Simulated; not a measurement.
**H₂O+ (doublet): PBE, BLYP, r2SCAN, B97M-V, PBE0, B3LYP, wB97M-V, B2PLYP over vertical gaps between states, def2-QZVPP**

How well do these functionals follow the top wave-function level for H₂O+ (doublet) over vertical gaps between states?

The runs use an electronic-structure code, Gaussian basis; def2-QZVPP, all electrons in the functionals, frozen cores in the correlation of double hybrids and RPA.

Plan: PBE, BLYP, r2SCAN, B97M-V, PBE0, B3LYP, wB97M-V, B2PLYP, at charge 1, doublet; charge 1, quartet.

### Step 1. The system

The geometry is a PBE0/def2-TZVP stationary point (not a proven minimum).

3 atoms, charge 1, spin multiplicity 2.

Atoms are counted from 1 here; the program's logs count them from 0.

Bond lengths: O1–H2 1.004 Å, O1–H3 1.004 Å. Angles: H2–O1–H3 109.8°.

Coordinates:

```tsv
atom	x (Å)	y (Å)	z (Å)
O1	0.0000	-0.0646	0.0000
H2	0.0000	0.5128	-0.8211
H3	0.0000	0.5128	0.8211
```

No dispersion term is added; B97M-V, wB97M-V hold VV10 nonlocal correlation. B3LYP takes the VWN-RPA correlation.

The geometry shown and the zero of energy belong to the point charge 1, doublet. The yardstick, UCCSD(T), and other wave-function levels (R restricted, U unrestricted, valence and pair active spaces) come from earlier runs.

### Step 2. PBE, charge 1, doublet

in.yaml

```yaml
crystal:
  periodic: [false, false, false]
  atoms:
    - {symbol: O, position_ang: [0.000000, -0.064607, 0.000000]}
    - {symbol: H, position_ang: [0.000000, 0.512764, -0.821140]}
    - {symbol: H, position_ang: [0.000000, 0.512764, 0.821140]}
basis:
  gaussian: {orbitals: "def2-QZVPP.json"}
total_charge: 1
magnetization: {spin_polarized: true, initial_magnetization: 1}
hamiltonian: {xc: {name: PBE}}
output: {orbitals: {seedname: orbitals}}
```

Command:

```sh
$ dft run in.yaml --threads 1 --pin off --events-out ev --progress --plain --max-ram 2393MiB
```

The program printed:

```text
Functional definition: PBE
  name "PBE"
  cite "Perdew, Burke & Ernzerhof, Phys. Rev. Lett. 77, 3865 (1996) doi:10.1103/PhysRevLett.77.3865"
  parent pbe
  parameter kappa = 0.804
  parameter beta = 0.06672455060314922
  exchange = pbe_x(kappa = kappa, mu = beta*pi^2/3)
  correlation = pbe_c(beta = beta)
310 factors; their error is unknown
mean field evaluation 1: about -2056.1905 eV, gradient 5.8e1 eV
mean field evaluation 2: about -2043.2117 eV, gradient 7.8e1 eV
mean field evaluation 4: about -2065.9662 eV, gradient 6.2e-1 eV
mean field evaluation 8: about -2065.9648 eV, gradient 1.3e-1 eV
mean field -2065.96479626 eV, -75.9228059013 hartree, gradient 1.8e-5 eV, S^2 0.752480; 0 other end points of the search recorded, 0 dependent functions left out
reference -2065.96481256 eV, -75.9228065002 hartree; 5, 4 occupied and 112, 113 virtual orbitals, 310 factors
Total energy: -2065.96481256 eV, -75.9228065002 hartree
```

Run time: 0.9 s. Hardware: 1 thread of Arm Neoverse V2, shared host.

From the report: ⟨S²⟩ of the determinant 0.752 (pure doublet: 0.75).

### Step 3. PBE, charge 1, quartet

in.yaml, as its differences from that of step 2:

```diff
@@ -9,3 +9,3 @@
 total_charge: 1
-magnetization: {spin_polarized: true, initial_magnetization: 1}
+magnetization: {spin_polarized: true, initial_magnetization: 3}
 hamiltonian: {xc: {name: PBE}}
```

The command is unchanged.

The program printed:

```text
Functional definition: PBE
  name "PBE"
  cite "Perdew, Burke & Ernzerhof, Phys. Rev. Lett. 77, 3865 (1996) doi:10.1103/PhysRevLett.77.3865"
  parent pbe
  parameter kappa = 0.804
  parameter beta = 0.06672455060314922
  exchange = pbe_x(kappa = kappa, mu = beta*pi^2/3)
  correlation = pbe_c(beta = beta)
310 factors; their error is unknown
mean field evaluation 1: about -2050.3785 eV, gradient 3.4e1 eV
mean field evaluation 2: about -2050.3018 eV, gradient 3.3e1 eV
mean field evaluation 4: about -2053.7701 eV, gradient 9.9e-1 eV
mean field evaluation 8: about -2053.7709 eV, gradient 8.6e-4 eV
mean field evaluation 16: about -2053.7709 eV, gradient 2.4e-5 eV
mean field -2053.77094551 eV, -75.4746901514 hartree, gradient 2.4e-5 eV, S^2 3.751705; 0 other end points of the search recorded, 0 dependent functions left out
reference -2053.77098499 eV, -75.4746916025 hartree; 6, 3 occupied and 111, 114 virtual orbitals, 310 factors
Total energy: -2053.77098499 eV, -75.4746916025 hartree
```

Wall time 0.93 s (1 thread of Arm Neoverse V2, shared host).

From the report: ⟨S²⟩ of the determinant 3.752 (pure quartet: 3.75).

From charge 1, doublet: +281.2 kcal/mol.

### Step 4. BLYP, charge 1, doublet

in.yaml, as its differences from that of step 3:

```diff
@@ -9,4 +9,3 @@
 total_charge: 1
-magnetization: {spin_polarized: true, initial_magnetization: 3}
-hamiltonian: {xc: {name: PBE}}
-output: {orbitals: {seedname: orbitals}}
+magnetization: {spin_polarized: true, initial_magnetization: 1}
+hamiltonian: {xc: {name: BLYP}}
```

The command is unchanged.

The program printed:

```text
Functional definition: BLYP
  name "BLYP"
  cite "Becke, Phys. Rev. A 38, 3098 (1988) doi:10.1103/PhysRevA.38.3098"
  cite "Lee, Yang & Parr, Phys. Rev. B 37, 785 (1988) doi:10.1103/PhysRevB.37.785"
  parameter beta = 0.0042
  parameter a = 0.04918
  parameter b = 0.132
  parameter c = 0.2533
  parameter d = 0.349
  exchange = b88_x(beta = beta)
  correlation = lyp_c(a = a, b = b, c = c, d = d)
310 factors; their error is unknown
mean field evaluation 1: about -2057.4192 eV, gradient 6.0e1 eV
mean field evaluation 2: about -2041.6989 eV, gradient 8.4e1 eV
mean field evaluation 4: about -2067.8892 eV, gradient 6.5e-1 eV
mean field evaluation 8: about -2067.8878 eV, gradient 1.4e-1 eV
mean field -2067.88781172 eV, -75.9934754161 hartree, gradient 1.7e-5 eV, S^2 0.752358; 0 other end points of the search recorded, 0 dependent functions left out
reference -2067.88796556 eV, -75.9934810695 hartree; 5, 4 occupied and 112, 113 virtual orbitals, 310 factors
Total energy: -2067.88796556 eV, -75.9934810695 hartree
```

Run time: 0.93 s. Hardware: 1 thread of Arm Neoverse V2, shared host.

From the report: ⟨S²⟩ of the determinant 0.752 (pure doublet: 0.75).

### Step 5. BLYP, charge 1, quartet

in.yaml, as its differences from that of step 4:

```diff
@@ -9,3 +9,3 @@
 total_charge: 1
-magnetization: {spin_polarized: true, initial_magnetization: 1}
+magnetization: {spin_polarized: true, initial_magnetization: 3}
 hamiltonian: {xc: {name: BLYP}}
```

The command is unchanged.

The program printed:

```text
Functional definition: BLYP
  name "BLYP"
  cite "Becke, Phys. Rev. A 38, 3098 (1988) doi:10.1103/PhysRevA.38.3098"
  cite "Lee, Yang & Parr, Phys. Rev. B 37, 785 (1988) doi:10.1103/PhysRevB.37.785"
  parameter beta = 0.0042
  parameter a = 0.04918
  parameter b = 0.132
  parameter c = 0.2533
  parameter d = 0.349
  exchange = b88_x(beta = beta)
  correlation = lyp_c(a = a, b = b, c = c, d = d)
310 factors; their error is unknown
mean field evaluation 1: about -2051.9756 eV, gradient 3.6e1 eV
mean field evaluation 2: about -2051.6427 eV, gradient 3.6e1 eV
mean field evaluation 4: about -2055.6617 eV, gradient 1.0e0 eV
mean field evaluation 8: about -2055.6627 eV, gradient 6.2e-4 eV
mean field evaluation 16: about -2055.6627 eV, gradient 1.7e-5 eV
mean field -2055.66271883 eV, -75.5442115388 hartree, gradient 1.7e-5 eV, S^2 3.751540; 0 other end points of the search recorded, 0 dependent functions left out
reference -2055.66298124 eV, -75.5442211823 hartree; 6, 3 occupied and 111, 114 virtual orbitals, 310 factors
Total energy: -2055.66298124 eV, -75.5442211823 hartree
```

Run time: 0.93 s. Hardware: 1 thread of Arm Neoverse V2, shared host.

From the report: ⟨S²⟩ of the determinant 3.752 (pure quartet: 3.75).

From charge 1, doublet: +281.9 kcal/mol.

### Step 6. r2SCAN, charge 1, doublet

in.yaml, as its differences from that of step 5:

```diff
@@ -9,3 +9,3 @@
 total_charge: 1
-magnetization: {spin_polarized: true, initial_magnetization: 3}
-hamiltonian: {xc: {name: BLYP}}
+magnetization: {spin_polarized: true, initial_magnetization: 1}
+hamiltonian: {xc: {name: r2SCAN}}
```

The command is unchanged.

The program printed:

```text
Functional definition: r2SCAN
  name "r2SCAN"
  cite "Furness, Kaplan, Ning, Perdew & Sun, J. Phys. Chem. Lett. 11, 8208 (2020) doi:10.1021/acs.jpclett.0c02405"
  cite "Furness, Kaplan, Ning, Perdew & Sun, J. Phys. Chem. Lett. 11, 9248 (2020) doi:10.1021/acs.jpclett.0c03077"
  parent r2scan
  parameter k0 = 0.174
  parameter k1 = 0.065
  parameter a1 = 4.9479
  exchange = r2scan_x(k0 = k0, k1 = k1, a1 = a1)
  correlation = r2scan_c
310 factors; their error is unknown
mean field evaluation 1: about -2059.2094 eV, gradient 5.3e1 eV
mean field evaluation 2: about -2054.4411 eV, gradient 6.1e1 eV
mean field evaluation 4: about -2067.2944 eV, gradient 5.3e-1 eV
mean field evaluation 8: about -2067.2933 eV, gradient 1.3e-1 eV
mean field -2067.29331033 eV, -75.9716278929 hartree, gradient 4.5e-5 eV, S^2 0.754225; 0 other end points of the search recorded, 0 dependent functions left out
reference -2067.29331509 eV, -75.9716280677 hartree; 5, 4 occupied and 112, 113 virtual orbitals, 310 factors
Total energy: -2067.29331509 eV, -75.9716280677 hartree
```

Run time: 1.7 s. Hardware: 1 thread of Arm Neoverse V2, shared host.

From the report: ⟨S²⟩ of the determinant 0.754 (pure doublet: 0.75).

### Step 7. r2SCAN, charge 1, quartet

in.yaml, as its differences from that of step 6:

```diff
@@ -9,3 +9,3 @@
 total_charge: 1
-magnetization: {spin_polarized: true, initial_magnetization: 1}
+magnetization: {spin_polarized: true, initial_magnetization: 3}
 hamiltonian: {xc: {name: r2SCAN}}
```

The command is unchanged.

The program printed:

```text
Functional definition: r2SCAN
  name "r2SCAN"
  cite "Furness, Kaplan, Ning, Perdew & Sun, J. Phys. Chem. Lett. 11, 8208 (2020) doi:10.1021/acs.jpclett.0c02405"
  cite "Furness, Kaplan, Ning, Perdew & Sun, J. Phys. Chem. Lett. 11, 9248 (2020) doi:10.1021/acs.jpclett.0c03077"
  parent r2scan
  parameter k0 = 0.174
  parameter k1 = 0.065
  parameter a1 = 4.9479
  exchange = r2scan_x(k0 = k0, k1 = k1, a1 = a1)
  correlation = r2scan_c
310 factors; their error is unknown
mean field evaluation 1: about -2052.4454 eV, gradient 3.1e1 eV
mean field evaluation 2: about -2053.1849 eV, gradient 2.5e1 eV
mean field evaluation 4: about -2055.0908 eV, gradient 7.5e-1 eV
mean field evaluation 8: about -2055.0897 eV, gradient 1.9e-3 eV
mean field -2055.08967328 eV, -75.5231525032 hartree, gradient 8.2e-5 eV, S^2 3.753414; 0 other end points of the search recorded, 0 dependent functions left out
reference -2055.08968683 eV, -75.5231530012 hartree; 6, 3 occupied and 111, 114 virtual orbitals, 310 factors
Total energy: -2055.08968683 eV, -75.5231530012 hartree
```

Wall time 1.8 s (1 thread of Arm Neoverse V2, shared host).

From the report: ⟨S²⟩ of the determinant 3.753 (pure quartet: 3.75).

From charge 1, doublet: +281.4 kcal/mol.

### Step 8. B97M-V, charge 1, doublet

in.yaml, as its differences from that of step 7:

```diff
@@ -9,3 +9,3 @@
 total_charge: 1
-magnetization: {spin_polarized: true, initial_magnetization: 3}
-hamiltonian: {xc: {name: r2SCAN}}
+magnetization: {spin_polarized: true, initial_magnetization: 1}
+hamiltonian: {xc: {name: B97M-V}}
```

Launched as before.

The program printed:

```text
Functional definition: B97M-V
  name "B97M-V"
  cite "Mardirossian & Head-Gordon, J. Chem. Phys. 142, 074111 (2015) doi:10.1063/1.4907719"
  cite "Becke, J. Chem. Phys. 107, 8554 (1997) doi:10.1063/1.475007"
  cite "Vydrov & Van Voorhis, J. Chem. Phys. 133, 244103 (2010) doi:10.1063/1.3521275"
  # Of w^i u^j: cxij and so on, Table III.
  parameter cx00 = 1.000
  parameter cx01 = 1.308
  parameter cx02 = 1.901
  parameter cx10 = 0.416
  parameter cx11 = 3.070
  parameter css00 = 1.000
  parameter css02 = -1.855
  parameter css10 = -5.668
  parameter css32 = -20.497
  parameter css42 = -20.364
  parameter cos00 = 1.000
  parameter cos01 = 1.573
  parameter cos03 = -6.298
  parameter cos10 = 2.535
  parameter cos32 = -6.427
  parameter b = 6.0
  parameter c = 0.01
  gx(w, u) = cx00 + cx01*u + cx02*u^2 + (cx10 + cx11*u)*w
  gss(w, u) = css00 + css02*u^2 + css10*w + (css32*w^3 + css42*w^4)*u^2
  gos(w, u) = cos00 + cos01*u + cos03*u^3 + cos10*w + cos32*w^3*u^2
  exchange = spin_sum(e_x_unif_s*gx(b97_w, b97_u_x))
  correlation = spin_sum(e_c_pw_mod_same_spin*gss(b97_w, b97_u_same))
      + integral(e_c_pw_mod_opposite_spin*gos(b97_w_opposite, b97_u_opposite)) + vv10(b, c)
310 factors; their error is unknown
mean field evaluation 1: about -2060.1413 eV, gradient 4.9e1 eV
mean field evaluation 2: about -2055.6616 eV, gradient 5.8e1 eV
mean field evaluation 4: about -2067.5821 eV, gradient 3.9e-1 eV
mean field evaluation 8: about -2067.5842 eV, gradient 5.7e-3 eV
mean field evaluation 16: about -2067.5842 eV, gradient 6.9e-6 eV
mean field -2067.58419153 eV, -75.9823175799 hartree, gradient 6.9e-6 eV, S^2 0.754190; 0 other end points of the search recorded, 0 dependent functions left out
reference -2067.58421436 eV, -75.9823184188 hartree; 5, 4 occupied and 112, 113 virtual orbitals, 310 factors
Total energy: -2067.58421436 eV, -75.9823184188 hartree
```

It took 3.8 s on 1 thread of Arm Neoverse V2, shared host.

From the report: ⟨S²⟩ of the determinant 0.754 (pure doublet: 0.75).

### Step 9. B97M-V, charge 1, quartet

in.yaml, as its differences from that of step 8:

```diff
@@ -9,3 +9,3 @@
 total_charge: 1
-magnetization: {spin_polarized: true, initial_magnetization: 1}
+magnetization: {spin_polarized: true, initial_magnetization: 3}
 hamiltonian: {xc: {name: B97M-V}}
```

The command is unchanged.

The program printed:

```text
Functional definition: B97M-V
  name "B97M-V"
  cite "Mardirossian & Head-Gordon, J. Chem. Phys. 142, 074111 (2015) doi:10.1063/1.4907719"
  cite "Becke, J. Chem. Phys. 107, 8554 (1997) doi:10.1063/1.475007"
  cite "Vydrov & Van Voorhis, J. Chem. Phys. 133, 244103 (2010) doi:10.1063/1.3521275"
  # Of w^i u^j: cxij and so on, Table III.
  parameter cx00 = 1.000
  parameter cx01 = 1.308
  parameter cx02 = 1.901
  parameter cx10 = 0.416
  parameter cx11 = 3.070
  parameter css00 = 1.000
  parameter css02 = -1.855
  parameter css10 = -5.668
  parameter css32 = -20.497
  parameter css42 = -20.364
  parameter cos00 = 1.000
  parameter cos01 = 1.573
  parameter cos03 = -6.298
  parameter cos10 = 2.535
  parameter cos32 = -6.427
  parameter b = 6.0
  parameter c = 0.01
  gx(w, u) = cx00 + cx01*u + cx02*u^2 + (cx10 + cx11*u)*w
  gss(w, u) = css00 + css02*u^2 + css10*w + (css32*w^3 + css42*w^4)*u^2
  gos(w, u) = cos00 + cos01*u + cos03*u^3 + cos10*w + cos32*w^3*u^2
  exchange = spin_sum(e_x_unif_s*gx(b97_w, b97_u_x))
  correlation = spin_sum(e_c_pw_mod_same_spin*gss(b97_w, b97_u_same))
      + integral(e_c_pw_mod_opposite_spin*gos(b97_w_opposite, b97_u_opposite)) + vv10(b, c)
310 factors; their error is unknown
mean field evaluation 1: about -2052.9248 eV, gradient 2.8e1 eV
mean field evaluation 2: about -2053.5976 eV, gradient 2.3e1 eV
mean field evaluation 4: about -2055.2575 eV, gradient 6.4e-1 eV
mean field evaluation 8: about -2055.2576 eV, gradient 1.9e-3 eV
mean field evaluation 16: about -2053.5503 eV, gradient 4.5e0 eV
mean field -2055.25755998 eV, -75.5293222257 hartree, gradient 5.4e-5 eV, S^2 3.752785; 0 other end points of the search recorded, 0 dependent functions left out
reference -2055.25761287 eV, -75.5293241695 hartree; 6, 3 occupied and 111, 114 virtual orbitals, 310 factors
Total energy: -2055.25761287 eV, -75.5293241695 hartree
```

Wall time 2.7 s (1 thread of Arm Neoverse V2, shared host).

From the report: ⟨S²⟩ of the determinant 3.753 (pure quartet: 3.75).

From charge 1, doublet: +284.3 kcal/mol.

### Step 10. PBE0, charge 1, doublet

in.yaml, as its differences from that of step 9:

```diff
@@ -9,3 +9,4 @@
 total_charge: 1
-magnetization: {spin_polarized: true, initial_magnetization: 3}
-hamiltonian: {xc: {name: B97M-V}}
+magnetization: {spin_polarized: true, initial_magnetization: 1}
+hamiltonian: {xc: {name: PBE0}}
+output: {orbitals: {seedname: orbitals}}
```

Same command.

The program printed:

```text
Functional definition: PBE0
  name "PBE0"
  cite "Adamo & Barone, J. Chem. Phys. 110, 6158 (1999) doi:10.1063/1.478522"
  cite "Perdew, Burke & Ernzerhof, Phys. Rev. Lett. 77, 3865 (1996) doi:10.1103/PhysRevLett.77.3865"
  parent pbe
  parameter a = 0.25
  parameter kappa = 0.804
  parameter beta = 0.06672455060314922
  exchange = (1 - a)*pbe_x(kappa = kappa, mu = beta*pi^2/3) + a*exact_x
  correlation = pbe_c(beta = beta)
310 factors; their error is unknown
mean field evaluation 1: about -2059.2305 eV, gradient 4.8e1 eV
mean field evaluation 2: about -2057.5335 eV, gradient 5.1e1 eV
mean field evaluation 4: about -2066.0964 eV, gradient 2.5e-1 eV
mean field evaluation 8: about -2066.0965 eV, gradient 4.1e-3 eV
mean field -2066.09651713 eV, -75.9276465541 hartree, gradient 4.0e-6 eV, S^2 0.753200; 0 other end points of the search recorded, 0 dependent functions left out
reference -2066.09652886 eV, -75.9276469852 hartree; 5, 4 occupied and 112, 113 virtual orbitals, 310 factors
Total energy: -2066.09652886 eV, -75.9276469852 hartree
```

Run time: 0.9 s. Hardware: 1 thread of Arm Neoverse V2, shared host.

From the report: ⟨S²⟩ of the determinant 0.753 (pure doublet: 0.75).

### Step 11. PBE0, charge 1, quartet

in.yaml, as its differences from that of step 10:

```diff
@@ -9,3 +9,3 @@
 total_charge: 1
-magnetization: {spin_polarized: true, initial_magnetization: 1}
+magnetization: {spin_polarized: true, initial_magnetization: 3}
 hamiltonian: {xc: {name: PBE0}}
```

The command is unchanged.

The program printed:

```text
Functional definition: PBE0
  name "PBE0"
  cite "Adamo & Barone, J. Chem. Phys. 110, 6158 (1999) doi:10.1063/1.478522"
  cite "Perdew, Burke & Ernzerhof, Phys. Rev. Lett. 77, 3865 (1996) doi:10.1103/PhysRevLett.77.3865"
  parent pbe
  parameter a = 0.25
  parameter kappa = 0.804
  parameter beta = 0.06672455060314922
  exchange = (1 - a)*pbe_x(kappa = kappa, mu = beta*pi^2/3) + a*exact_x
  correlation = pbe_c(beta = beta)
310 factors; their error is unknown
mean field evaluation 1: about -2051.8684 eV, gradient 2.7e1 eV
mean field evaluation 2: about -2052.8791 eV, gradient 1.9e1 eV
mean field evaluation 4: about -2053.8937 eV, gradient 4.1e-1 eV
mean field evaluation 8: about -2053.8945 eV, gradient 2.2e-3 eV
mean field -2053.89450634 eV, -75.4792309284 hartree, gradient 7.5e-5 eV, S^2 3.752332; 0 other end points of the search recorded, 0 dependent functions left out
reference -2053.89453600 eV, -75.4792320183 hartree; 6, 3 occupied and 111, 114 virtual orbitals, 310 factors
Total energy: -2053.89453600 eV, -75.4792320183 hartree
```

Run time: 0.87 s. Hardware: 1 thread of Arm Neoverse V2, shared host.

From the report: ⟨S²⟩ of the determinant 3.752 (pure quartet: 3.75).

From charge 1, doublet: +281.4 kcal/mol.

### Step 12. B3LYP, charge 1, doublet

in.yaml, as its differences from that of step 11:

```diff
@@ -9,4 +9,3 @@
 total_charge: 1
-magnetization: {spin_polarized: true, initial_magnetization: 3}
-hamiltonian: {xc: {name: PBE0}}
-output: {orbitals: {seedname: orbitals}}
+magnetization: {spin_polarized: true, initial_magnetization: 1}
+hamiltonian: {xc: {name: B3LYP}}
```

The command is unchanged.

The program printed:

```text
Functional definition: B3LYP
  name "B3LYP"
  cite "Stephens, Devlin, Chabalowski & Frisch, J. Phys. Chem. 98, 11623 (1994) doi:10.1021/j100096a001"
  cite "Becke, Phys. Rev. A 38, 3098 (1988) doi:10.1103/PhysRevA.38.3098"
  cite "Lee, Yang & Parr, Phys. Rev. B 37, 785 (1988) doi:10.1103/PhysRevB.37.785"
  cite "Vosko, Wilk & Nusair, Can. J. Phys. 58, 1200 (1980) doi:10.1139/p80-159"
  parameter a0 = 0.2
  parameter ax = 0.72
  parameter ac = 0.81
  exchange = (1 - a0 - ax)*slater_x + ax*b88_x + a0*exact_x
  correlation = (1 - ac)*vwn_rpa_c + ac*lyp_c
310 factors; their error is unknown
mean field evaluation 1: about -2060.3796 eV, gradient 5.2e1 eV
mean field evaluation 2: about -2056.2190 eV, gradient 6.0e1 eV
mean field evaluation 4: about -2068.2715 eV, gradient 3.0e-1 eV
mean field evaluation 8: about -2068.2711 eV, gradient 3.9e-3 eV
mean field -2068.27111588 eV, -76.0075615839 hartree, gradient 3.7e-6 eV, S^2 0.752820; 0 other end points of the search recorded, 0 dependent functions left out
reference -2068.27122737 eV, -76.0075656814 hartree; 5, 4 occupied and 112, 113 virtual orbitals, 310 factors
Total energy: -2068.27122737 eV, -76.0075656814 hartree
```

Wall time 0.96 s (1 thread of Arm Neoverse V2, shared host).

From the report: ⟨S²⟩ of the determinant 0.753 (pure doublet: 0.75).

### Step 13. B3LYP, charge 1, quartet

in.yaml, as its differences from that of step 12:

```diff
@@ -9,3 +9,3 @@
 total_charge: 1
-magnetization: {spin_polarized: true, initial_magnetization: 1}
+magnetization: {spin_polarized: true, initial_magnetization: 3}
 hamiltonian: {xc: {name: B3LYP}}
```

Same command.

The program printed:

```text
Functional definition: B3LYP
  name "B3LYP"
  cite "Stephens, Devlin, Chabalowski & Frisch, J. Phys. Chem. 98, 11623 (1994) doi:10.1021/j100096a001"
  cite "Becke, Phys. Rev. A 38, 3098 (1988) doi:10.1103/PhysRevA.38.3098"
  cite "Lee, Yang & Parr, Phys. Rev. B 37, 785 (1988) doi:10.1103/PhysRevB.37.785"
  cite "Vosko, Wilk & Nusair, Can. J. Phys. 58, 1200 (1980) doi:10.1139/p80-159"
  parameter a0 = 0.2
  parameter ax = 0.72
  parameter ac = 0.81
  exchange = (1 - a0 - ax)*slater_x + ax*b88_x + a0*exact_x
  correlation = (1 - ac)*vwn_rpa_c + ac*lyp_c
310 factors; their error is unknown
mean field evaluation 1: about -2053.5439 eV, gradient 3.0e1 eV
mean field evaluation 2: about -2054.4550 eV, gradient 2.3e1 eV
mean field evaluation 4: about -2055.9902 eV, gradient 4.5e-1 eV
mean field evaluation 8: about -2055.9905 eV, gradient 1.4e-3 eV
mean field -2055.99049207 eV, -75.5562569832 hartree, gradient 3.9e-6 eV, S^2 3.751888; 0 other end points of the search recorded, 0 dependent functions left out
reference -2055.99068754 eV, -75.5562641667 hartree; 6, 3 occupied and 111, 114 virtual orbitals, 310 factors
Total energy: -2055.99068754 eV, -75.5562641667 hartree
```

Wall time 0.87 s (1 thread of Arm Neoverse V2, shared host).

From the report: ⟨S²⟩ of the determinant 3.752 (pure quartet: 3.75).

From charge 1, doublet: +283.2 kcal/mol.

(Continued in part 2 of 2.)
